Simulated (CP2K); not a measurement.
**HF/cc-pVDZ run of C3H6 (propene)**

What is the vertical ionisation energy of C3H6 (propene) at HF/cc-pVDZ? 

The calculation is run with CP2K 2026.2.

1 further run of the same task is left out (set aside as unsound or not needed).

**The experiment to reproduce.**

From NIST CCCBDB, for the gas: dipole moment 0.36 D.

The results are compared with them further down.

## (1) The system as given

C3H6: 9 atoms, total charge 0, spin state singlet. As SMILES, `C=CC`. The coordinates come from a PBE0-D4/def2-TZVP relaxation.

Bond lengths: C1–C2 1.325 Å, C2–C3 1.490 Å, C1–H4 1.086 Å, C1–H5 1.084 Å, C2–H6 1.088 Å, C3–H7 1.095 Å, C3–H8 1.095 Å, C3–H9 1.092 Å. Some angles: C1–C2–C3 125.1°, C1–C2–H6 118.7°, C3–C2–H6 116.2°, C2–C1–H4 121.4°, C2–C1–H5 121.6°, C2–C3–H7 111.0°, C2–C3–H8 111.0°, C2–C3–H9 111.5°, H4–C1–H5 117.0°, H7–C3–H8 106.6°.

## (2) A single-point energy at HF/cc-pVDZ

Contents of job.inp:

```
&GLOBAL
 PROJECT_NAME job
 RUN_TYPE ENERGY
 PRINT_LEVEL MEDIUM
&END

&FORCE_EVAL
 METHOD QUICKSTEP
 &DFT
  BASIS_SET_FILE_NAME ./cc_pvdz.basis
  POTENTIAL_FILE_NAME POTENTIAL
  &QS
   METHOD GAPW
   EPS_DEFAULT 1.0E-10
  &END
  &MGRID
   CUTOFF 280
   REL_CUTOFF 50
   NGRIDS 4
  &END
  &POISSON
   PERIODIC NONE
   POISSON_SOLVER MULTIPOLE
  &END
  &SCF
   SCF_GUESS ATOMIC
   EPS_SCF 1.0E-07
   MAX_SCF 100
   ADDED_MOS 3
   &DIAGONALIZATION
    ALGORITHM STANDARD
   &END
   &MIXING
    METHOD DIRECT_P_MIXING
    ALPHA 0.4
   &END
  &END
  &XC
   &XC_FUNCTIONAL NONE
   &END
   &HF
    FRACTION 1
    &SCREENING
     EPS_SCHWARZ 1.0E-10
    &END
    &MEMORY
     MAX_MEMORY 1050
    &END
   &END
  &END
  &PRINT
   &MOMENTS
    PERIODIC F
    REFERENCE COM
    MAX_MOMENT 1
   &END
   &MO ON
    ENERGIES T
    OCCUPATION_NUMBERS T
    NDIGITS 6
    &EACH
     QS_SCF 0
    &END
    ADD_LAST NUMERIC
   &END
   &LOWDIN ON
   &END
   &HIRSHFELD OFF
   &END
  &END
 &END
 &SUBSYS
  &CELL
   ABC 10.4 9.6 9.8
   PERIODIC NONE
  &END
  &COORD
   C      4.257800     5.491850     4.345250
   C      5.544800     5.204050     4.478050
   C      6.132100     4.394150     5.581850
   H      3.522400     5.140450     5.062850
   H      3.891700     6.087550     3.517250
   H      6.244200     5.579250     3.733150
   H      6.648800     3.512450     5.189750
   H      6.877600     4.971150     6.138250
   H      5.365300     4.058650     6.282750
  &END
  &KIND C
   BASIS_SET cc-pVDZ
   POTENTIAL ALL
   LEBEDEV_GRID 194
   RADIAL_GRID 100
  &END
  &KIND H
   BASIS_SET cc-pVDZ
   POTENTIAL ALL
   LEBEDEV_GRID 194
   RADIAL_GRID 100
  &END
 &END
&END
```

On the command line:

```console
$ OMP_NUM_THREADS=1 cp2k.psmp -i job.inp -o job.out
```

Standard output:

```text
CP2K| version string:                                       CP2K version 2026.2
[...]
 GLOBAL| Method name                                                        CP2K
[...]
 GLOBAL| Run type                                                         ENERGY
[...]
 DFT| Spin restricted Kohn-Sham (RKS) calculation                            RKS
 DFT| Multiplicity                                                             1
[...]
 DFT| Charge                                                                   0
[...]
 QS| Method:                                                                GAPW
[...]
 QS| Density cutoff [a.u.]:                                                140.0
[...]
 QS| Relative density cutoff [a.u.]:                                        25.0
[...]
                             - Atoms:                                          9
[...]
                             - Spherical basis functions:                     72
[...]
 Number of electrons:                                                         24
[...]
     1 P_Mix/Diag. 0.40E+00    2.2     0.63598314      -118.1481959341 -1.18E+02
[...]
    18 DIIS/Diag.  0.27E-07    0.3     0.00000002      -117.0822339695  1.42E-14
  *** SCF run converged in    18 steps ***
[...]
  Overlap energy of the core charge distribution:               0.00001096533014
  Self energy of the core charge distribution:                -95.80108361036999
  Core Hamiltonian energy:                                    -19.14497501196078
  Hartree energy:                                              39.19890549587477
  Exchange-correlation energy:                                  0.00000000000000
  Hartree-Fock Exchange energy:                               -17.67714343872816
[...]
                     Mulliken Population Analysis
 #  Atom  Element  Kind  Atomic population                           Net charge
       1     C        1          6.035558                             -0.035558
       2     C        1          6.186408                             -0.186408
       3     C        1          5.992532                              0.007468
       4     H        2          0.966635                              0.033365
       5     H        2          0.957807                              0.042193
       6     H        2          0.976245                              0.023755
       7     H        2          0.957844                              0.042156
       8     H        2          0.958299                              0.041701
       9     H        2          0.968670                              0.031330
 # Total charge                             24.000000                 -0.000000
[...]
  Dipole moment [Debye]
    X=  0.3318353E+00 Y= -0.1372510E+00 Z=  0.1287351E+00  Total=      0.3814777
 ENERGY| Total FORCE_EVAL ( QS ) energy [hartree]           -117.082233969549605
[...]
```

It took 8.1 s on 1 thread of Arm Neoverse V1, shared host; peak memory 0.5 GiB.

## (3) The doublet cation, same level

Contents of run.inp:

```
&GLOBAL
    PROJECT run
    RUN_TYPE ENERGY
    PRINT_LEVEL MEDIUM
&END GLOBAL
&FORCE_EVAL
    METHOD QUICKSTEP
    &DFT
        BASIS_SET_FILE_NAME ./cc_pvdz.basis
        POTENTIAL_FILE_NAME POTENTIAL
        CHARGE 1
        MULTIPLICITY 2
        LSD T
        &QS
            METHOD GAPW
            EPS_DEFAULT 1.0E-10
        &END QS
        &MGRID
            CUTOFF 280
            REL_CUTOFF 50
            NGRIDS 4
        &END MGRID
        &POISSON
            PERIODIC NONE
            POISSON_SOLVER MULTIPOLE
        &END POISSON
        &SCF
            SCF_GUESS ATOMIC
            EPS_SCF 1.0E-06
            MAX_SCF 50
            &OT
                MINIMIZER DIIS
                PRECONDITIONER FULL_SINGLE_INVERSE
            &END OT
            &OUTER_SCF
                EPS_SCF 1.0E-06
                MAX_SCF 8
            &END OUTER_SCF
        &END SCF
        &XC
            &XC_FUNCTIONAL NONE
            &END XC_FUNCTIONAL
            &HF
                FRACTION 1
                &SCREENING
                    EPS_SCHWARZ 1.0E-10
                &END SCREENING
                &MEMORY
                    MAX_MEMORY 1050
                &END MEMORY
            &END HF
        &END XC
        &PRINT
            &MOMENTS
                PERIODIC F
                REFERENCE COM
                MAX_MOMENT 1
            &END MOMENTS
            &MO_CUBES
                NLUMO 5
                NHOMO -1
                WRITE_CUBE F
            &END MO_CUBES
            &LOWDIN ON
            &END LOWDIN
            &HIRSHFELD OFF
            &END HIRSHFELD
        &END PRINT
    &END DFT
    &SUBSYS
        &CELL
            ABC 10.4 9.6 9.8
            PERIODIC NONE
        &END CELL
        &COORD
            C     -1.129400     0.554100    -0.580200
            C      0.157600     0.266300    -0.447400
            C      0.744900    -0.543600     0.656400
            H     -1.864800     0.202700     0.137400
            H     -1.495500     1.149800    -1.408200
            H      0.857000     0.641500    -1.192300
            H      1.261600    -1.425300     0.264300
            H      1.490400     0.033400     1.212800
            H     -0.021900    -0.879100     1.357300
        &END COORD
        &TOPOLOGY
            &CENTER_COORDINATES
            &END CENTER_COORDINATES
        &END TOPOLOGY
        &KIND C
            BASIS_SET cc-pVDZ
            POTENTIAL ALL
            LEBEDEV_GRID 194
            RADIAL_GRID 100
        &END KIND
        &KIND H
            BASIS_SET cc-pVDZ
            POTENTIAL ALL
            LEBEDEV_GRID 194
            RADIAL_GRID 100
        &END KIND
    &END SUBSYS
&END FORCE_EVAL
```

On the command line:

```console
$ OMP_NUM_THREADS=1 cp2k.psmp -i run.inp > run.out 2>&1
```

Standard output (excerpt; [...] marks lines left out):

```text
CP2K| version string:                                       CP2K version 2026.2
[...]
 GLOBAL| Method name                                                        CP2K
[...]
 GLOBAL| Run type                                                         ENERGY
[...]
 DFT| Spin unrestricted (spin-polarized) Kohn-Sham calculation               UKS
 DFT| Multiplicity                                                             2
[...]
 DFT| Charge                                                                   1
[...]
 QS| Method:                                                                GAPW
[...]
 QS| Density cutoff [a.u.]:                                                140.0
[...]
 QS| Relative density cutoff [a.u.]:                                        25.0
[...]
                             - Atoms:                                          9
[...]
                             - Spherical basis functions:                     72
[...]
 Number of electrons:                                                         12
[...]
     1 OT DIIS     0.80E-01    2.3     0.30417999      -100.1910786032 -1.00E+02
[...]
    10 OT DIIS     0.80E-01    0.5     0.00000067      -116.7747653382 -1.16E-09
  *** SCF run converged in    10 steps ***
[...]
  Overlap energy of the core charge distribution:               0.00001096533014
  Self energy of the core charge distribution:                -95.80108361036999
  Core Hamiltonian energy:                                    -19.35437825060419
  Hartree energy:                                              39.47485466092093
  Exchange-correlation energy:                                  0.00000000000000
  Hartree-Fock Exchange energy:                               -17.45093046673806
[...]
                     Mulliken Population Analysis
 #  Atom  Element  Kind  Atomic population (alpha,beta) Net charge  Spin moment
       1     C        1         3.224465     2.582051     0.193484     0.642414
       2     C        1         3.222246     2.774484     0.003270     0.447762
       3     C        1         2.993394     3.048255    -0.041649    -0.054861
       4     H        2         0.403607     0.438435     0.157957    -0.034828
[...]
  Dipole moment [Debye]
    X= -0.8704355E+00 Y=  0.7990523E+00 Z= -0.1022249E+01  Total=      1.5624133
[...]
 HOMO - LUMO gap [eV] :   13.233734
 ENERGY| Total FORCE_EVAL ( QS ) energy [hartree]           -116.774765338156570
[...]
```

Wall time 61 s (1 thread of Arm Neoverse V1, shared host); peak memory 0.53 GiB.

## (4) Outcome

Level: HF/cc-pVDZ.

| quantity | value |
| --- | --- |
| singlet C3H6: total energy | -117.08223 Eh |
| singlet C3H6: dipole moment | 0.38 D |
| singlet C3H6: HOMO energy | -9.73 eV |
| singlet C3H6: LUMO energy | 4.91 eV |
| singlet C3H6: HOMO–LUMO gap | 14.64 eV |
| doublet cation: total energy | -116.77477 Eh |
| doublet cation: HOMO energy (highest over α and β) | -18.97 eV |
| doublet cation: LUMO energy (lowest over α and β) | -7.10 eV |
| doublet cation: ⟨S²⟩ | 0.755 |
| vertical ionisation energy (to the doublet cation) | 8.367 eV |

The vertical ionisation energy comes to 8.37 eV (807 kJ/mol). The negative HOMO energy of the first species, 9.73 eV, lies 1.36 eV above that difference. At HF/cc-pVDZ: Experiment gives 0.36 D for the dipole moment (NIST CCCBDB), so the computed value is 0.02 D (6 %) too high.
